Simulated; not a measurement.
# AlBSiH (doublet): correlated methods under varied settings at a displaced geometry (v1)

What do other methods and options give for AlBSiH (doublet) at this geometry, and how long do they take?

Method: the settings change from run to run; program: unnamed code, Gaussian basis.

21 further runs of the same task are left out: 12 that didn't finish, 9 set aside as unsound or not needed. Runs told in other sessions of the task aren't counted.

### Step 1. What is computed

The geometry is a PBE0/def2-TZVP stationary point (not a proven minimum) with its atoms shifted at random (size 0.040 Å).

4 atoms, charge 0, spin multiplicity 2.

Atoms are counted from 1 here; the program's logs count them from 0.

Bond lengths: B1–Al2 2.124 Å, Al2–Si3 2.359 Å, Al2–H4 1.908 Å, Si3–H4 1.618 Å. Angles: B1–Al2–Si3 149.7°, B1–Al2–H4 106.8°, Si3–Al2–H4 43.0°, Al2–Si3–H4 53.5°, Al2–H4–Si3 83.6°.

### Step 2. HF (ROHF)/cc-pVDZ

The input, in.yaml:

```yaml
crystal:
  periodic: [false, false, false]
  atoms:
    - {symbol: B, position_ang: [-0.018616, 0.378352, 2.669677]}
    - {symbol: Al, position_ang: [-0.019449, -0.325542, 0.665375]}
    - {symbol: Si, position_ang: [0.028515, 0.123534, -1.650374]}
    - {symbol: H, position_ang: [-0.074262, 1.214085, -0.459489]}
basis:
  gaussian: {orbitals: cc-pVDZ, fitting: {mean_field: def2-universal-jkfit}}
magnetization: {spin_polarized: false, initial_magnetization: 1}
hamiltonian: {xc: hf}
scf: {lower_state_search: light}
output: {forces: true, orbitals: {seedname: orbitals}}
```

Started as:

```sh
$ dft run in.yaml --threads 1 --pin off --events-out ev --progress --plain --max-ram 2393MiB
```

Log, shortened:

```text
Functional definition: HF
  name "HF"
  cite "Fock, Z. Phys. 61, 126 (1930) doi:10.1007/BF01340294"
  parent pbe
[...]
349 factors; integrals over basis functions are off by at most 3.9e-1 eV
[...]
mean field -15126.29349428 eV, -555.8810329448 hartree, gradient 2.4e-6 eV, S^2 0.750000; 7 other end points of the search recorded, 0 dependent functions left out
[...]
reference -15126.29349428 eV, -555.8810329448 hartree; 17, 16 occupied and 38, 39 virtual orbitals, 349 factors
Total energy: -15126.29349428 eV, -555.8810329448 hartree
Atom 0 at    -0.018616     0.378352     2.669677 Å, force    -0.008517     0.593361     1.892270 eV/Å
Atom 1 at    -0.019449    -0.325542     0.665375 Å, force     0.031037    -0.556344    -2.383239 eV/Å
Atom 2 at     0.028515     0.123534    -1.650374 Å, force    -0.003991    -0.377892     0.373137 eV/Å
Atom 3 at    -0.074262     1.214085    -0.459489 Å, force    -0.018529     0.340874     0.117831 eV/Å
Dipole moment:    -0.017823    -0.306790     0.172466 e Å
```

It took 3.3 s on 1 thread of Arm Neoverse V2, shared host.

### Step 3. MP2 on UHF/cc-pVDZ

The input, in.yaml:

```yaml
crystal:
  periodic: [false, false, false]
  atoms:
    - {symbol: B, position_ang: [-0.018616, 0.378352, 2.669677]}
    - {symbol: Al, position_ang: [-0.019449, -0.325542, 0.665375]}
    - {symbol: Si, position_ang: [0.028515, 0.123534, -1.650374]}
    - {symbol: H, position_ang: [-0.074262, 1.214085, -0.459489]}
basis:
  gaussian: {orbitals: cc-pVDZ, point_charges: [{charge: 1.00, position_ang: [4.013, 0.667, 0.752]}]}
magnetization: {spin_polarized: true, initial_magnetization: 1}
correlation: {method: mp2, electrons: outside_noble_gas}
accuracy: high
scf: {lower_state_search: light}
output: {forces: true}
```

Same command.

Log, shortened:

```text
Functional definition: HF
  name "HF"
  cite "Fock, Z. Phys. 61, 126 (1930) doi:10.1007/BF01340294"
  parent pbe
[...]
1181 factors; integrals over basis functions are off by at most 3.4e-9 eV
[...]
mean field -15127.42664385 eV, -555.9226754233 hartree, gradient 2.4e-8 eV, S^2 1.770666; 16 other end points of the search recorded, 0 dependent functions left out
11 core orbitals not correlated: weight in the atoms' cores, before any rotation towards them, 1.000 or more for the frozen orbitals, at most 0.000 for the correlated occupied ones
reference -15127.42664385 eV, -555.9226754233 hartree; 6, 5 occupied and 38, 39 virtual orbitals, 1181 factors
second order -4.57926419 eV of doubles, -0.00000000 eV of singles
[...]
Total energy: -15132.00590804 eV, -556.0909602785 hartree
Atom 0 at    -0.018616     0.378352     2.669677 Å, force     0.145625    -0.083155    -0.103962 eV/Å
Atom 1 at    -0.019449    -0.325542     0.665375 Å, force    -0.061925     0.076979    -0.216844 eV/Å
Atom 2 at     0.028515     0.123534    -1.650374 Å, force     0.229897    -0.275212     0.299820 eV/Å
Atom 3 at    -0.074262     1.214085    -0.459489 Å, force    -0.103932     0.314094     0.058885 eV/Å
Dipole moment:    -0.444630    -0.175016     0.208793 e Å
```

Run time: 8.5 s. Hardware: 1 thread of Arm Neoverse V2, shared host.

From the report: ⟨S²⟩ of the determinant 1.771 (pure doublet: 0.75). The determinant of MP2 (⟨S²⟩ 1.77) is far from a pure spin state, so its energy mixes those of several spin states; that is harmless only where they are near-degenerate.

### Step 4. CISD/cc-pVDZ

The input, in.yaml:

```yaml
crystal:
  periodic: [false, false, false]
  atoms:
    - {symbol: B, position_ang: [-0.018616, 0.378352, 2.669677]}
    - {symbol: Al, position_ang: [-0.019449, -0.325542, 0.665375]}
    - {symbol: Si, position_ang: [0.028515, 0.123534, -1.650374]}
    - {symbol: H, position_ang: [-0.074262, 1.214085, -0.459489]}
basis:
  gaussian: {orbitals: cc-pVDZ}
magnetization: {spin_polarized: false, initial_magnetization: 1}
correlation: {active_space: {ras: {orbitals: [5, 1, 38], electrons: 11, max_holes: 2, max_particles: 2}, fixed_orbitals: true}}
output: {forces: true}
```

Launched as before.

Log, shortened:

```text
Functional definition: HF
  name "HF"
  cite "Fock, Z. Phys. 61, 126 (1930) doi:10.1007/BF01340294"
  parent pbe
[...]
544 factors; integrals over basis functions are off by at most 1.1e-3 eV
[...]
mean field -15126.29366062 eV, -555.8810390577 hartree, gradient 2.6e-6 eV, S^2 0.750000; 20 other end points of the search recorded, 0 dependent functions left out
reference -15126.29366062 eV, -555.8810390577 hartree; 17, 16 occupied and 38, 39 virtual orbitals, 544 factors
state -15132.07324452 eV, -556.0934348486 hartree
[...]
Total energy: -15132.07324452 eV, -556.0934348486 hartree
Atom 0 at    -0.018616     0.378352     2.669677 Å, force    -0.004554     0.631047     1.869866 eV/Å
Atom 1 at    -0.019449    -0.325542     0.665375 Å, force     0.016295    -0.617473    -2.132863 eV/Å
Atom 2 at     0.028515     0.123534    -1.650374 Å, force     0.003369    -0.255171     0.125761 eV/Å
Atom 3 at    -0.074262     1.214085    -0.459489 Å, force    -0.015109     0.241597     0.137237 eV/Å
Dipole moment:    -0.013884    -0.254916     0.094126 e Å
```

It took 9.5 s on 1 thread of Arm Neoverse V2, shared host; peak memory 0.25 GiB.

From the report: 94,854 determinants.

### Step 5. MRCISD+Q(3,3)/STO-3G

The input, in.yaml:

```yaml
crystal:
  periodic: [false, false, false]
  atoms:
    - {symbol: B, position_ang: [-0.018616, 0.378352, 2.669677]}
    - {symbol: Al, position_ang: [-0.019449, -0.325542, 0.665375]}
    - {symbol: Si, position_ang: [0.028515, 0.123534, -1.650374]}
    - {symbol: H, position_ang: [-0.074262, 1.214085, -0.459489]}
basis:
  gaussian: {orbitals: STO-3G, fitting: {mean_field: def2-universal-jkfit}}
magnetization: {spin_polarized: false, initial_magnetization: 1}
hamiltonian: {pseudopotentials: {relativity: none}}
correlation: {method: fic_mrcisd_q, electrons: outside_noble_gas, active_space: {window: {electrons: 3, orbitals: 3}, states: [{multiplicity: 2, weights: [0.5, 1]}, {multiplicity: 4, weights: [1]}]}}
```

The command is unchanged.

Log, shortened:

```text
Functional definition: HF
  name "HF"
  cite "Fock, Z. Phys. 61, 126 (1930) doi:10.1007/BF01340294"
  parent pbe
[...]
349 factors; integrals over basis functions are off by at most 7.5e-3 eV
[...]
mean field -14944.78236153 eV, -549.2106218490 hartree, gradient 1.2e-6 eV, S^2 0.750000; 5 other end points of the search recorded, 0 dependent functions left out
reference -14944.78236153 eV, -549.2106218490 hartree; 17, 16 occupied and 7, 8 virtual orbitals, 349 factors
state -14945.65300856 eV, -549.2426175371 hartree
state -14945.12982999 eV, -549.2233910791 hartree
contracted CI cycle   1: correlation 0.00000000 eV, 0.0000000000 hartree, residual 8.61e0 eV
contracted CI cycle   2: correlation -2.43335570 eV, -0.0894241727 hartree, residual 2.01e0 eV
contracted CI cycle   3: correlation -2.60897692 eV, -0.0958781333 hartree, residual 7.66e-1 eV
[...]
contracted CI cycle   3: correlation -2.59809032 eV, -0.0954780583 hartree, residual 7.74e-1 eV
contracted CI cycle   4: correlation -2.62870233 eV, -0.0966030287 hartree, residual 3.79e-1 eV
contracted CI cycle   5: correlation -2.63502082 eV, -0.0968352291 hartree, residual 1.60e-1 eV
contracted CI cycle   6: correlation -2.63601510 eV, -0.0968717683 hartree, residual 7.24e-2 eV
contracted CI cycle   7: correlation -2.63620774 eV, -0.0968788475 hartree, residual 2.86e-2 eV
contracted CI cycle   8: correlation -2.63624410 eV, -0.0968801837 hartree, residual 1.26e-2 eV
contracted CI cycle   9: correlation -2.63625048 eV, -0.0968804183 hartree, residual 5.48e-3 eV
contracted CI cycle  10: correlation -2.63625172 eV, -0.0968804638 hartree, residual 2.57e-3 eV
contracted CI cycle  11: correlation -2.63625202 eV, -0.0968804747 hartree, residual 1.26e-3 eV
state -14945.66690138 eV, -549.2431280890 hartree; corrected -14948.65394260 eV, -549.3528998288 hartree
Total energy: -14948.58636488 eV, -549.3504163936 hartree
```

Run time: 0.81 s. Hardware: 1 thread of Arm Neoverse V2, shared host.

From the report: 9 determinants; active occupations (of the averaged states) 1.35, 1.01, 0.65.

### Step 6. CCSD on ROHF/6-31G*

The input, in.yaml:

```yaml
crystal:
  periodic: [false, false, false]
  atoms:
    - {symbol: B, position_ang: [-0.018616, 0.378352, 2.669677]}
    - {symbol: Al, position_ang: [-0.019449, -0.325542, 0.665375]}
    - {symbol: Si, position_ang: [0.028515, 0.123534, -1.650374]}
    - {symbol: H, position_ang: [-0.074262, 1.214085, -0.459489]}
basis:
  gaussian: {orbitals: "6-31G*"}
magnetization: {spin_polarized: false, initial_magnetization: 1}
correlation: {method: ccsd, electrons: valence}
scf: {lower_state_search: light}
```

The command is unchanged.

Log, shortened:

```text
Functional definition: HF
  name "HF"
  cite "Fock, Z. Phys. 61, 126 (1930) doi:10.1007/BF01340294"
  parent pbe
[...]
501 factors; integrals over basis functions are off by at most 1.0e-3 eV
[...]
mean field -15125.14407688 eV, -555.8387926345 hartree, gradient 2.6e-6 eV, S^2 0.750000; 21 other end points of the search recorded, 0 dependent functions left out
[...]
determinant -15125.14407688 eV, -555.8387926345 hartree, with singles and doubles -15131.29094107 eV, -556.0646857270 hartree
determinant -15124.57009523 eV, -555.8176991981 hartree, with singles and doubles -15131.22779351 eV, -556.0623650970 hartree
determinant -15124.53793607 eV, -555.8165173707 hartree, with singles and doubles -15131.20197621 eV, -556.0614163288 hartree
determinant -15123.91793000 eV, -555.7937325679 hartree, with singles and doubles -15131.10009090 eV, -556.0576721124 hartree
[...]
determinant -15124.57009523 eV, -555.8176991981 hartree, with singles and doubles -15131.35970834 eV, -556.0672128775 hartree
determinant -15124.53793607 eV, -555.8165173707 hartree, with singles and doubles -15131.36188880 eV, -556.0672930080 hartree
determinant -15123.91793000 eV, -555.7937325679 hartree, with singles and doubles -15131.16728026 eV, -556.0601412759 hartree
unrestricted determinant -15126.15929008 eV, -555.8761010313 hartree, S^2 1.7708
11 core orbitals not correlated: weight in the atoms' cores, before any rotation towards them, 1.000 or more for the frozen orbitals, at most 0.000 for the correlated occupied ones
reference -15124.57009523 eV, -555.8176991981 hartree; 6, 5 occupied and 38, 39 virtual orbitals, 501 factors
second order -5.26457991 eV of doubles, -0.06241988 eV of singles
cycle   1  -6.78961294 eV  change    1.7e-7 eV  update   5.7e-6
WARN: the results are in doubt because among natural orbitals full CI differs from the method by -0.184 eV
Total energy: -15131.35970817 eV, -556.0672128713 hartree
In doubt: among natural orbitals full CI differs from the method by -0.184 eV
```

Run time: 27 s. Hardware: 1 thread of Arm Neoverse V2, shared host.

From the report: correlation -6.7896 eV; T1 0.154; largest double amplitude 0.17. Mind the lines of doubt at the end of the log.

### Step 7. CCSD/def2-mTZVP

in.yaml: that of step 6 with these lines changed.

```diff
@@ -8,5 +8,5 @@
 basis:
-  gaussian: {orbitals: "6-31G*"}
-magnetization: {spin_polarized: false, initial_magnetization: 1}
-correlation: {method: ccsd, electrons: valence}
-scf: {lower_state_search: light}
+  gaussian: {orbitals: def2-mTZVP}
+magnetization: {spin_polarized: true, initial_magnetization: 1}
+hamiltonian: {xc: {name: PBE}}
+correlation: {method: ccsd, electrons: outside_noble_gas}
```

The command is unchanged.

Log, shortened:

```text
Functional definition: PBE
  name "PBE"
  cite "Perdew, Burke & Ernzerhof, Phys. Rev. Lett. 77, 3865 (1996) doi:10.1103/PhysRevLett.77.3865"
  parent pbe
[...]
583 factors; integrals over basis functions are off by at most 8.4e-4 eV
[...]
mean field -15151.89663684 eV, -556.8219310795 hartree, gradient 5.0e-6 eV, S^2 1.295359; 14 other end points of the search recorded, 0 dependent functions left out
11 core orbitals not correlated: weight in the atoms' cores, before any rotation towards them, 1.000 or more for the frozen orbitals, at most 0.000 for the correlated occupied ones
reference -15125.59799270 eV, -555.8554737331 hartree; 6, 5 occupied and 49, 50 virtual orbitals, 583 factors
second order -5.37709067 eV of doubles, -0.62897677 eV of singles
cycle   1  -5.87208426 eV  change    1.4e-1 eV  update   1.5e-1
[...]
cycle  23  -6.42395749 eV  change    6.5e-6 eV  update   1.2e-5
Total energy: -15132.02195019 eV, -556.0915498165 hartree
```

Wall time 25 s (1 thread of Arm Neoverse V2, shared host).

From the report: ⟨S²⟩ of the determinant 1.295 (pure doublet: 0.75); correlation -6.4240 eV; T1 0.045; largest double amplitude 0.07. The determinant of CCSD (⟨S²⟩ 1.30) is far from a pure spin state, so its energy mixes those of several spin states; that is harmless only where they are near-degenerate. The orbitals are Kohn-Sham ones, so correlation energy and T1 don't compare with those on Hartree-Fock orbitals.

### Step 8. CISD/6-31G

The input, in.yaml:

```yaml
crystal:
  periodic: [false, false, false]
  atoms:
    - {symbol: B, position_ang: [-0.018616, 0.378352, 2.669677]}
    - {symbol: Al, position_ang: [-0.019449, -0.325542, 0.665375]}
    - {symbol: Si, position_ang: [0.028515, 0.123534, -1.650374]}
    - {symbol: H, position_ang: [-0.074262, 1.214085, -0.459489]}
basis:
  gaussian: {orbitals: 6-31G}
magnetization: {spin_polarized: false, initial_magnetization: 1}
correlation: {active_space: {ras: {orbitals: [5, 1, 20], electrons: 11, max_holes: 2, max_particles: 2}, fixed_orbitals: true}}
scf: {lower_state_search: light}
```

Launched as before.

Log, shortened:

```text
Functional definition: HF
  name "HF"
  cite "Fock, Z. Phys. 61, 126 (1930) doi:10.1007/BF01340294"
  parent pbe
[...]
436 factors; integrals over basis functions are off by at most 2.1e-4 eV
[...]
mean field -15123.99608642 eV, -555.7966047632 hartree, gradient 2.7e-6 eV, S^2 0.750000; 17 other end points of the search recorded, 0 dependent functions left out
reference -15123.99608642 eV, -555.7966047632 hartree; 17, 16 occupied and 20, 21 virtual orbitals, 436 factors
state -15127.80061517 eV, -555.9364186160 hartree
Total energy: -15127.80061517 eV, -555.9364186160 hartree
```

Wall time 2.8 s (1 thread of Arm Neoverse V2, shared host).

From the report: 26,526 determinants.

### Step 9. HF (ROHF)/6-31G

in.yaml: that of step 8 with these lines changed.

```diff
@@ -10,3 +10,3 @@
 magnetization: {spin_polarized: false, initial_magnetization: 1}
-correlation: {active_space: {ras: {orbitals: [5, 1, 20], electrons: 11, max_holes: 2, max_particles: 2}, fixed_orbitals: true}}
-scf: {lower_state_search: light}
+hamiltonian: {xc: hf}
+output: {orbitals: {seedname: orbitals}}
```

Same command.

Log, shortened:

```text
Functional definition: HF
  name "HF"
  cite "Fock, Z. Phys. 61, 126 (1930) doi:10.1007/BF01340294"
  parent pbe
[...]
436 factors; integrals over basis functions are off by at most 2.1e-4 eV
[...]
mean field -15123.99608642 eV, -555.7966047632 hartree, gradient 4.6e-6 eV, S^2 0.750000; 5 other end points of the search recorded, 0 dependent functions left out
reference -15123.99608642 eV, -555.7966047632 hartree; 17, 16 occupied and 20, 21 virtual orbitals, 436 factors
Total energy: -15123.99608642 eV, -555.7966047632 hartree
```

Run time: 1.3 s. Hardware: 1 thread of Arm Neoverse V2, shared host.

### Step 10. BCCD on ROHF/cc-pVDZ

in.yaml: that of step 9 with these lines changed.

```diff
@@ -8,5 +8,4 @@
 basis:
-  gaussian: {orbitals: 6-31G}
+  gaussian: {orbitals: cc-pVDZ, point_charges: [{charge: -0.50, position_ang: [4.244, -0.164, -0.315]}]}
 magnetization: {spin_polarized: false, initial_magnetization: 1}
-hamiltonian: {xc: hf}
-output: {orbitals: {seedname: orbitals}}
+correlation: {method: bccd, electrons: outside_noble_gas}
```

The command is unchanged.

Log, shortened:

```text
Functional definition: HF
  name "HF"
  cite "Fock, Z. Phys. 61, 126 (1930) doi:10.1007/BF01340294"
  parent pbe
[...]
544 factors; integrals over basis functions are off by at most 1.1e-3 eV
[...]
mean field -15126.40538971 eV, -555.8851450259 hartree, gradient 1.4e-6 eV, S^2 0.750000; 18 other end points of the search recorded, 0 dependent functions left out
[...]
determinant -15126.40538971 eV, -555.8851450259 hartree, with singles and doubles -15133.00615012 eV, -556.1277184968 hartree
determinant -15125.38908253 eV, -555.8477964262 hartree, with singles and doubles -15132.01010794 eV, -556.0911146221 hartree
determinant -15125.01758692 eV, -555.8341442143 hartree, with singles and doubles -15132.56552946 eV, -556.1115259863 hartree
determinant -15124.96577113 eV, -555.8322400191 hartree, with singles and doubles -15132.67304182 eV, -556.1154769927 hartree
[...]
determinant -15126.40538971 eV, -555.8851450259 hartree, with singles and doubles -15133.01017983 eV, -556.1278665859 hartree
determinant -15125.01758692 eV, -555.8341442143 hartree, with singles and doubles -15132.67351313 eV, -556.1154943130 hartree
determinant -15124.96577113 eV, -555.8322400191 hartree, with singles and doubles -15132.79508406 eV, -556.1199619622 hartree
unrestricted determinant -15127.30835620 eV, -555.9183284326 hartree, S^2 1.8088
11 core orbitals not correlated: weight in the atoms' cores, before any rotation towards them, 1.000 or more for the frozen orbitals, at most 0.000 for the correlated occupied ones
reference -15126.40538971 eV, -555.8851450259 hartree; 6, 5 occupied and 38, 39 virtual orbitals, 544 factors
second order -5.11264284 eV of doubles, -0.03878668 eV of singles
cycle   1  -6.60192299 eV  change    2.9e-3 eV  update   2.4e-2
[...]
cycle  43  -6.58484539 eV  change   -1.2e-6 eV  update   1.2e-5
Total energy: -15132.99023510 eV, -556.1271336308 hartree
```

It took 27 s on 1 thread of Arm Neoverse V2, shared host.

From the report: correlation -6.5848 eV; largest double amplitude 0.06.

### Step 11. All runs side by side

 † marks a result that the program doubts.

| level | correlated | functions | energy (eV) | time |
| --- | --- | --- | --- | --- |
| HF (ROHF)/cc-pVDZ |  | 55 | -15126.2935 | 3.3 s |
| MP2 on UHF/cc-pVDZ (beside a point charge) | outside noble gas | 55 | -15132.0059 | 8.5 s |
| CISD/cc-pVDZ | valence | 55 | -15132.0732 | 9.5 s |
| MRCISD+Q(3,3)/STO-3G (mean of several states) | outside noble gas | 24 | -14948.5864 | 0.81 s |
| CCSD on ROHF/6-31G* † | valence | 55 | -15131.3597 | 27 s |
| CCSD/def2-mTZVP (on PBE orbitals) | outside noble gas | 66 | -15132.0220 | 25 s |
| CISD/6-31G | outside noble gas | 37 | -15127.8006 | 2.8 s |
| HF (ROHF)/6-31G |  | 37 | -15123.9961 | 1.3 s |
| BCCD on ROHF/cc-pVDZ (beside a point charge) | outside noble gas | 55 | -15132.9902 | 27 s |

### Step 12. What came out

| quantity | value |
| --- | --- |
| runs | 9 |
| quickest | MRCISD+Q(3,3)/STO-3G (mean of several states), 0.81 s |
| slowest | CCSD on ROHF/6-31G* †, 27 s |

Total energies in different bases, with other cores or another treatment of relativity can't be set against each other. CCSD on ROHF/6-31G* † took 33 times as long as MRCISD+Q(3,3)/STO-3G (mean of several states); the jobs differ in more than the method.
